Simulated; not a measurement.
# The cluster C₃Ge: one molecule under many settings

How do the results and run time of the cluster C₃Ge respond when the settings are drawn wide?

Computed with an electronic-structure code, Gaussian basis. Level: the settings change from run to run.

## Step 1: The geometry

The structure was relaxed beforehand with PBE-D4 in a triple-zeta def2 set.

4 atoms, charge 0, spin multiplicity 1.

Atoms are counted from 1 here; the program's logs count them from 0.

Bond lengths: Ge1–C3 1.962 Å, Ge1–C4 1.962 Å, C2–C3 1.439 Å, C2–C4 1.439 Å, C3–C4 1.491 Å. Angles: C3–Ge1–C4 44.7°, C3–C2–C4 62.4°, Ge1–C3–C2 126.5°, Ge1–C3–C4 67.7°, C2–C3–C4 58.8°, Ge1–C4–C2 126.5°, Ge1–C4–C3 67.7°, C2–C4–C3 58.8°.

As a file:

```mol
C3Ge
  3D, bonds by distance, orders not assigned

  4  5  0  0  0  0  0  0  0  0999 V2000
   -1.1890    1.1331   -0.2961 Ge  0  0
    0.9831   -0.9333    0.2404 C   0  0
   -0.2672   -0.5967   -0.3868 C   0  0
    0.4731    0.3968    0.4425 C   0  0
  1  3  8  0
  1  4  8  0
  2  3  8  0
  2  4  8  0
  3  4  8  0
M  END
```

## Step 2: CCSD/aug-cc-pVDZ

This run has the search for lower states set to off.

in.yaml reads:

```yaml
crystal:
  periodic: [false, false, false]
  atoms:
    - {symbol: Ge, position_ang: [-1.188980, 1.133083, -0.296056]}
    - {symbol: C, position_ang: [0.983077, -0.933269, 0.240371]}
    - {symbol: C, position_ang: [-0.267243, -0.596663, -0.386799]}
    - {symbol: C, position_ang: [0.473146, 0.396850, 0.442484]}
basis:
  gaussian: {orbitals: aug-cc-pVDZ}
hamiltonian: {xc: {name: HF}}
correlation: {method: ccsd}
scf: {lower_state_search: off}
```

On the command line:

```sh
$ dft run in.yaml --threads 4 --pin off --events-out ev --progress --plain --max-ram 3916MiB
```

The log of the run, cut to the lines that bear on the results:

```text
Functional definition: HF
  name "HF"
  cite "Fock, Z. Phys. 61, 126 (1930) doi:10.1007/BF01340294"
  parent pbe
[...]
1133 factors; integrals over basis functions are off by at most 5.8e-4 eV
[...]
mean field -59558.41362566 eV, -2188.7313306002 hartree, gradient 3.1e-6 eV, S^2 0.000000; 0 other end points of the search recorded, 0 dependent functions left out
12 core orbitals not correlated: weight in the atoms' cores, before any rotation towards them, 1.000 or more for the frozen orbitals, at most 0.000 for the correlated occupied ones
reference -59558.41362566 eV, -2188.7313306002 hartree; 13, 13 occupied and 80, 80 virtual orbitals, 1133 factors
second order -12.55268367 eV of doubles, -0.00000000 eV of singles
cycle   1  -12.37515033 eV  change    1.8e-1 eV  update   1.2e-1
[...]
cycle  11  -13.00989754 eV  change    4.1e-6 eV  update   3.1e-5
Total energy: -59571.42352320 eV, -2189.2094355163 hartree
Checks for a lower state left out: stability, starts, cluster_reference, orbital_swaps, neighbouring_geometries, increment
```

It took 2.7 s on 4 threads of Arm Neoverse V1, shared host.

T1 0.014.

## Step 3: PBEsol/cc-pVDZ

in.yaml, as its differences from that of step 2:

```diff
@@ -8,5 +8,4 @@
 basis:
-  gaussian: {orbitals: aug-cc-pVDZ}
-hamiltonian: {xc: {name: HF}}
-correlation: {method: ccsd}
-scf: {lower_state_search: off}
+  gaussian: {orbitals: cc-pVDZ}
+hamiltonian: {xc: {name: PBEsol}}
+scf: {omitted_lower_state_checks: [starts]}
```

Launched as before.

The log of the run:

```text
Functional definition: PBEsol
  name "PBEsol"
  cite "Perdew et al., Phys. Rev. Lett. 100, 136406 (2008) doi:10.1103/PhysRevLett.100.136406"
  cite "Perdew, Burke & Ernzerhof, Phys. Rev. Lett. 77, 3865 (1996) doi:10.1103/PhysRevLett.77.3865"
  parent pbesol
  exchange = pbesol_x
  correlation = pbesol_c
these checks for a lower state are left out or cut short: starts
915 factors; their error is unknown
mean field evaluation 1: about -59548.6663 eV, gradient 4.5e1 eV
mean field evaluation 2: about -59472.1681 eV, gradient 1.4e2 eV
mean field evaluation 4: about -59536.4152 eV, gradient 6.3e1 eV
mean field evaluation 8: about -59555.7280 eV, gradient 3.5e-1 eV
mean field evaluation 16: about -59555.7005 eV, gradient 3.1e-4 eV
mean field -59555.70048675 eV, -2188.6316245842 hartree, gradient 4.4e-5 eV, S^2 0.000000; 0 other end points of the search recorded, 0 dependent functions left out
reference -59555.70051087 eV, -2188.6316254706 hartree; 25, 25 occupied and 44, 44 virtual orbitals, 915 factors
Total energy: -59555.70051087 eV, -2188.6316254706 hartree
Checks for a lower state left out: starts
```

Run time: 0.45 s. Hardware: 4 threads of Arm Neoverse V1, shared host.

## Step 4: B2PLYP/def2-SVPD

Options: the search for lower states set to off.

in.yaml, as its differences from that of step 3:

```diff
@@ -8,4 +8,5 @@
 basis:
-  gaussian: {orbitals: cc-pVDZ}
-hamiltonian: {xc: {name: PBEsol}}
-scf: {omitted_lower_state_checks: [starts]}
+  gaussian: {orbitals: def2-SVPD}
+hamiltonian: {xc: {name: B2PLYP}}
+scf: {lower_state_search: off}
+output: {forces: true}
```

The command is unchanged.

The log of the run, cut to the lines that bear on the results:

```text
Functional definition: B2PLYP
  name "B2PLYP"
  cite "Grimme, J. Chem. Phys. 124, 034108 (2006) doi:10.1063/1.2148954"
  cite "Becke, Phys. Rev. A 38, 3098 (1988) doi:10.1103/PhysRevA.38.3098"
  cite "Lee, Yang & Parr, Phys. Rev. B 37, 785 (1988) doi:10.1103/PhysRevB.37.785"
[...]
978 factors; integrals over basis functions are off by at most 7.4e-4 eV
[...]
mean field -59594.52839656 eV, -2190.0585239515 hartree, gradient 6.6e-6 eV, S^2 0.000000; 0 other end points of the search recorded, 0 dependent functions left out
12 core orbitals not correlated: weight in the atoms' cores, before any rotation towards them, 1.000 or more for the frozen orbitals, at most 0.000 for the correlated occupied ones
reference -59594.52853024 eV, -2190.0585288639 hartree; 13, 13 occupied and 73, 73 virtual orbitals, 978 factors
second order -19.70818133 eV of doubles, -0.00000000 eV of singles
[...]
Total energy: -59599.84973920 eV, -2190.2540796863 hartree
Atom 0 at    -1.188980     1.133083    -0.296056 Å, force     0.206170    -0.201202     0.057311 eV/Å
Atom 1 at     0.983077    -0.933269     0.240371 Å, force    -0.206995     0.189599    -0.041687 eV/Å
Atom 2 at    -0.267243    -0.596663    -0.386799 Å, force     0.123533     0.171150     0.130143 eV/Å
Atom 3 at     0.473146     0.396850     0.442484 Å, force    -0.122708    -0.159546    -0.145767 eV/Å
Dipole moment:    -0.753964     0.716578    -0.185488 e Å
Checks for a lower state left out: starts, cluster_reference, orbital_swaps, neighbouring_geometries, increment
```

Run time: 3.4 s. Hardware: 4 threads of Arm Neoverse V1, shared host.

Largest force 0.294 eV/Å, dipole 5.07 D.

## Step 5: B3LYP/def2-TZVPP

in.yaml, as its differences from that of step 4:

```diff
@@ -8,5 +8,4 @@
 basis:
-  gaussian: {orbitals: def2-SVPD}
-hamiltonian: {xc: {name: B2PLYP}}
-scf: {lower_state_search: off}
-output: {forces: true}
+  gaussian: {orbitals: def2-TZVPP}
+hamiltonian: {xc: {name: B3LYP}}
+scf: {omitted_lower_state_checks: [starts]}
```

Same command.

The log of the run, cut to the lines that bear on the results:

```text
Functional definition: B3LYP
  name "B3LYP"
  cite "Stephens, Devlin, Chabalowski & Frisch, J. Phys. Chem. 98, 11623 (1994) doi:10.1021/j100096a001"
  cite "Becke, Phys. Rev. A 38, 3098 (1988) doi:10.1103/PhysRevA.38.3098"
  cite "Lee, Yang & Parr, Phys. Rev. B 37, 785 (1988) doi:10.1103/PhysRevB.37.785"
  cite "Vosko, Wilk & Nusair, Can. J. Phys. 58, 1200 (1980) doi:10.1139/p80-159"
[...]
929 factors; their error is unknown
[...]
mean field -59624.77160262 eV, -2191.1699412744 hartree, gradient 6.3e-5 eV, S^2 0.000000; 0 other end points of the search recorded, 0 dependent functions left out
reference -59624.77181469 eV, -2191.1699490680 hartree; 25, 25 occupied and 116, 116 virtual orbitals, 929 factors
Total energy: -59624.77181469 eV, -2191.1699490680 hartree
Checks for a lower state left out: starts
```

Wall time 1.2 s (4 threads of Arm Neoverse V1, shared host).

## Step 6: All runs side by side

| level | charge | multiplicity | geometry | functions | energy (eV) | time |
| --- | --- | --- | --- | --- | --- | --- |
| CCSD/aug-cc-pVDZ | 0 | 1 | relaxed | 105 | -59571.424 | 2.7 s |
| PBEsol/cc-pVDZ | 0 | 1 | relaxed | 69 | -59555.701 | 0.45 s |
| B2PLYP/def2-SVPD | 0 | 1 | relaxed | 98 | -59599.850 | 3.4 s |
| B3LYP/def2-TZVPP | 0 | 1 | relaxed | 141 | -59624.772 | 1.2 s |

## Step 7: Outcome

```
                                         quantity                    value
                                             runs                        4
                                         quickest   PBEsol/cc-pVDZ, 0.45 s
                                          slowest  B2PLYP/def2-SVPD, 3.4 s
spread of total energies, same state and geometry                  69.1 eV
```

B2PLYP/def2-SVPD took 8 times as long as PBEsol/cc-pVDZ. The jobs differ in tasks and options as well as level. The totals spread over 69 eV; they can't be compared across methods or bases. 
